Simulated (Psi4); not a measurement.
# HNC (hydrogen isocyanide) at B3LYP/6-31G(d) (spherical functions), part 2 of 2

Psi4 1.11. The steps go on from the part before.

### 3 The doublet anion

File calc.inp:

```
memory 1.6 GB

molecule {
  -1 2
  C     -0.623470     0.883520    -0.241540
  N      0.031410    -0.044070     0.012200
  H      0.592060    -0.839450     0.229340
  symmetry c1
}

set basis 6-31G*
set reference uks
set puream true
set e_convergence 1e-09
set d_convergence 1e-08
set scf_type pk
set dft_radial_points 99
set dft_spherical_points 590
set maxiter 100

E, wfn = energy('b3lyp', return_wfn=True)
oeprop(wfn, 'MAYER_INDICES', 'LOWDIN_CHARGES', 'DIPOLE', title='B3LYP')
```

On the command line:

```bash
$ psi4 calc.inp calc.out -n 1
```

calc.out:

```text
Psi4 1.11 release

   => Loading Basis Set <=

    Name: 6-31G*
    Role: ORBITAL
    Keyword: BASIS

         ---------------------------------------------------------
                                   SCF
                              UKS Reference
                        1 Threads,   1525 MiB Core
         ---------------------------------------------------------

  ==> Geometry <==

    Molecular point group: c1
    Full point group: Cs

    Geometry (in Angstrom), charge = -1, multiplicity = 2:

       Center              X                  Y                   Z               Mass
    ------------   -----------------  -----------------  -----------------  -----------------
         C           -0.411262565635     0.546283626484    -0.000000000000    12.000000000000
         N            0.288549377371    -0.383199162236     0.000000000000    14.003074004430
         H            0.887626794088    -1.180202170561     0.000000000000     1.007825032230

  Running in c1 symmetry.

  Rotational constants: A = 35035000.70021  B =      1.52824  C =      1.52824 [cm^-1]
  Rotational constants: A = 1050322897594.77100  B =  45815.61654  C =  45815.61454 [MHz]
  Nuclear repulsion =   24.287414571477516

  Charge       = -1
  Multiplicity = 2
  Electrons    = 15
  Nalpha       = 8
  Nbeta        = 7

  ==> Algorithm <==

  SCF Algorithm Type is PK.
  DIIS enabled.
  MOM disabled.
  Fractional occupation disabled.
  Guess Type is SAD.
  Energy threshold   = 1.00e-09
  Density threshold  = 1.00e-08
  Integral threshold = 1.00e-12

  ==> Primary Basis <==

  Basis Set: 6-31G*
    Blend: 6-31G*
    Number of shells: 14
    Number of basis functions: 30
    Number of Cartesian functions: 32
    Spherical Harmonics?: true
    Max angular momentum: 2

  ==> DFT Potential <==

   => LibXC <=

    Version 7.1.2

   => Composite Functional: B3LYP <=

    B3LYP Hyb-GGA Exchange-Correlation Functional

    Deriv               =              1
    GGA                 =           TRUE
    Meta                =          FALSE

    Exchange Hybrid     =           TRUE
    MP2 Hybrid          =          FALSE

   => Exchange Functionals <=

    0.0800   Slater exchange
    0.7200         Becke 88

   => Exact (HF) Exchange <=

    0.2000               HF

   => Correlation Functionals <=

    0.1900   Vosko, Wilk & Nusair (VWN5_RPA)
    0.8100   Lee, Yang & Parr

   => LibXC Density Thresholds  <==

    XC_HYB_GGA_XC_B3LYP:  1.00E-15

   => Molecular Quadrature <=

    Radial Scheme          =       TREUTLER
    Pruning Scheme         =           NONE
    Nuclear Scheme         =       TREUTLER

    Blocking Scheme        =         OCTREE
    BS radius alpha        =              1
    Pruning alpha          =              1
    Radial Points          =             99
    Spherical Points       =            590
    Total Points           =         165791
    Total Blocks           =           1288
    Max Points             =            256
    Max Functions          =             30
    Weights Tolerance      =       1.00E-15

  ==> Integral Setup <==

  Using in-core PK algorithm.
   Calculation information:
      Number of atoms:                   3
      Number of AO shells:              14
      Number of primitives:             34
      Number of atomic orbitals:        32
      Number of basis functions:        30

      Integral cutoff                 1.00e-12
      Number of threads:                 1

  Performing in-core PK
  Using 216690 doubles for integral storage.
  We computed 5565 shell quartets total.
  Whereas there are 5565 unique shell quartets.

  ==> DiskJK: Disk-Based J/K Matrices <==

    J tasked:                  Yes
    K tasked:                  Yes
    wK tasked:                  No
    Memory [MiB]:             1003
    Schwarz Cutoff:          1E-12

  Cached 100.0% of DFT collocation blocks in 0.138 [GiB].

  Minimum eigenvalue in the overlap matrix is 6.4034937956E-03.
  Reciprocal condition number of the overlap matrix is 1.7563431486E-03.
    Using symmetric orthogonalization.

  ==> Pre-Iterations <==

  SCF Guess: Superposition of Atomic Densities via on-the-fly atomic UHF (no occupation information).

   -------------------------
    Irrep   Nso     Nmo
   -------------------------
     A         30      30
   -------------------------
    Total      30      30
   -------------------------

  ==> Iterations <==

                        Total Energy        Delta E     RMS |[F,P]|

   @UKS iter SAD:   -92.92031184695939   -9.29203e+01   0.00000e+00
   @UKS iter   1:   -92.95688034972770   -3.65685e-02   2.39731e-02 DIIS/ADIIS
   @UKS iter   2:   -92.76519618149700    1.91684e-01   3.09210e-02 DIIS/ADIIS
   @UKS iter   3:   -93.22547652921850   -4.60280e-01   4.90015e-03 DIIS/ADIIS
   @UKS iter   4:   -93.23233519683653   -6.85867e-03   4.34073e-03 DIIS/ADIIS
   @UKS iter   5:   -93.23970928060780   -7.37408e-03   2.84519e-04 DIIS/ADIIS
   @UKS iter   6:   -93.23976010265416   -5.08220e-05   5.10498e-05 DIIS
   @UKS iter   7:   -93.23976877669139   -8.67404e-06   2.91413e-05 DIIS
   @UKS iter   8:   -93.23977936708242   -1.05904e-05   3.25377e-05 DIIS
   @UKS iter   9:   -93.23977032768816    9.03939e-06   2.67106e-05 DIIS
   @UKS iter  10:   -93.23975461666186    1.57110e-05   1.26255e-05 DIIS
   @UKS iter  11:   -93.23975445106176    1.65600e-07   2.67157e-06 DIIS
   @UKS iter  12:   -93.23975445472024   -3.65849e-09   1.70815e-06 DIIS
   @UKS iter  13:   -93.23975445331708    1.40317e-09   3.48610e-07 DIIS
   @UKS iter  14:   -93.23975445340704   -8.99689e-11   4.33126e-08 DIIS
   @UKS iter  15:   -93.23975445339208    1.49640e-11   1.11507e-08 DIIS
   @UKS iter  16:   -93.23975445339198    9.94760e-14   3.42300e-09 DIIS
  Energy and wave function converged.

  ==> Post-Iterations <==

   Electrons on quadrature grid:
      Nalpha   =    8.0000000075 ; deviation = 7.463e-09
      Nbeta    =    7.0000000076 ; deviation = 7.631e-09
      Ntotal   =   15.0000000151 ; deviation = 1.509e-08

   @Spin Contamination Metric:   1.861817470E-03
   @S^2 Expected:                7.500000000E-01
   @S^2 Observed:                7.518618175E-01
   @S   Expected:                5.000000000E-01
   @S   Observed:                5.000000000E-01

    Orbital Energies [Eh]
    ---------------------

    Alpha Occupied:

       1A    -13.999219     2A     -9.830244     3A     -0.593851
       4A     -0.331606     5A     -0.044963     6A     -0.032443
       7A      0.027603     8A      0.275678

    Alpha Virtual:

       9A      0.316553    10A      0.359462    11A      0.627035
      12A      0.827377    13A      0.853375    14A      0.863028
      15A      0.959313    16A      1.029176    17A      1.038720
      18A      1.245488    19A      1.519934    20A      1.745565
      21A      1.854708    22A      1.856989    23A      1.870924
      24A      1.873241    25A      2.282970    26A      2.285803
      27A      2.780404    28A      2.879635    29A      2.882822
      30A      3.456495

    Beta Occupied:

       1A    -13.993993     2A     -9.821596     3A     -0.579658
       4A     -0.319624     5A     -0.026001     6A      0.000523
       7A      0.056910

    Beta Virtual:

       8A      0.320475     9A      0.371915    10A      0.404372
      11A      0.635043    12A      0.835712    13A      0.870164
      14A      0.895733    15A      0.977636    16A      1.044073
      17A      1.064148    18A      1.256043    19A      1.536180
      20A      1.749348    21A      1.876842    22A      1.882177
      23A      1.882296    24A      1.903612    25A      2.323340
      26A      2.323393    27A      2.797865    28A      2.887911
      29A      2.916388    30A      3.465018

    Final Occupation by Irrep:
              A
    DOCC [     7 ]
    SOCC [     1 ]
    NA   [     8 ]
    NB   [     7 ]

  @UKS Final Energy:   -93.23975445339198

   => Energetics <=

    Nuclear Repulsion Energy =             24.2874145714775160
    One-Electron Energy =                -178.2907422808866045
    Two-Electron Energy =                  71.2625817777413602
    DFT Exchange-Correlation Energy =     -10.4990085217242424
    Empirical Dispersion Energy =           0.0000000000000000
    VV10 Nonlocal Energy =                  0.0000000000000000
    Total Energy =                        -93.2397544533919813

  UHF NO Occupations:
  HONO-2 :    6  A 1.9996730
  HONO-1 :    7  A 1.9995646
  HONO-0 :    8  A 1.0000000
  LUNO+0 :    9  A 0.0004354
  LUNO+1 :   10  A 0.0003270
  LUNO+2 :   11  A 0.0001033
  LUNO+3 :   12  A 0.0000535

Computation Completed

Properties will be evaluated at   0.000000,   0.000000,   0.000000 [a0]

Properties computed using the SCF density matrix

 Multipole Moments:

 ------------------------------------------------------------------------------------
     Multipole            Electronic (a.u.)      Nuclear  (a.u.)        Total (a.u.)
 ------------------------------------------------------------------------------------

 L = 1.  Multiply by 2.5417464519 to convert [e a0] to [Debye]
 Dipole X            :          0.1099679            0.8312849            0.9412528
 Dipole Y            :         -0.1475371           -1.1052905           -1.2528276
 Dipole Z            :          0.0000000            0.0000000            0.0000000
 Magnitude           :                                                    1.5670143

 ------------------------------------------------------------------------------------

	total time  =          7 seconds =       0.12 minutes

Properties will be evaluated at   0.000000,   0.000000,   0.000000 [a0]

Properties computed using the B3LYP density matrix

 Multipole Moments:

 ------------------------------------------------------------------------------------
     Multipole            Electronic (a.u.)      Nuclear  (a.u.)        Total (a.u.)
 ------------------------------------------------------------------------------------

 L = 1.  Multiply by 2.5417464519 to convert [e a0] to [Debye]
 Dipole X            :          0.1099679            0.8312849            0.9412528
 Dipole Y            :         -0.1475371           -1.1052905           -1.2528276
 Dipole Z            :          0.0000000            0.0000000            0.0000000
 Magnitude           :                                                    1.5670143

 ------------------------------------------------------------------------------------
  Lowdin Charges: (a.u.)
   Center  Symbol    Alpha    Beta     Spin     Total
       1     C     3.69802  2.97696  0.72105 -0.67498
       2     N     3.89328  3.60218  0.29109 -0.49546
       3     H     0.40871  0.42085 -0.01215  0.17044

  Total alpha =  8.00000, Total beta =  7.00000, Total charge = -1.00000

  Mayer Bond Indices:

  Total Bond Index:
  Irrep: 1 Size: 3 x 3

                 1                   2                   3

    1     0.00000000000000     1.95959195751504     0.05227726856061
    2     1.95959195751504     0.00000000000000     0.87323885268486
    3     0.05227726856061     0.87323885268486     0.00000000000000

  Alpha Contribution:
  Irrep: 1 Size: 3 x 3

                 1                   2                   3

    1     0.00000000000000     0.73104871480277     0.02652197882922
    2     0.73104871480277     0.00000000000000     0.43098396098225
    3     0.02652197882922     0.43098396098225     0.00000000000000

  Beta Contribution:
  Irrep: 1 Size: 3 x 3

                 1                   2                   3

    1     0.00000000000000     1.22854324271227     0.02575528973140
    2     1.22854324271227     0.00000000000000     0.44225489170261
    3     0.02575528973140     0.44225489170261     0.00000000000000

  Atomic Valences:

 #  #
 Irrep: 1
      1:    2.011869226075655
      2:    2.832830810199899
      3:    0.925516121245467

    Psi4 run time: 0:00:06.87
```

Wall time 8.4 s (1 thread of Intel Xeon at 2.70GHz, shared host); peak memory 0.35 GiB.

### 4 Results

This closing draws on all 2 parts.

At B3LYP/6-31G* (spherical functions):

| quantity | value |
| --- | --- |
| singlet HNC: total energy | -93.39308 Eh |
| singlet HNC: dipole moment | 2.98 D |
| singlet HNC: HOMO energy | -8.41 eV |
| singlet HNC: LUMO energy | 0.86 eV |
| singlet HNC: HOMO–LUMO gap | 9.27 eV |
| doublet anion: total energy | -93.23975 Eh |
| doublet anion: HOMO energy (highest over α and β) | 7.50 eV |
| doublet anion: LUMO energy (lowest over α and β) | 8.61 eV |
| doublet anion: ⟨S²⟩ | 0.752 |
| vertical electron affinity (to the doublet anion) | -4.172 eV |

In words: The anion lies 4.17 eV (96 kcal/mol) above the neutral: the electron isn't bound at this level, and such a value depends on the basis. Without diffuse functions anions come out too high. At B3LYP/6-31G*: Experiment gives 3.05 D for the dipole moment (NIST CCCBDB), so the computed value is 0.07 D (2.4 %) too low. The HOMO (doublet anion) lies at positive energy, 7.50 eV; only total energies tell whether the electron is bound.
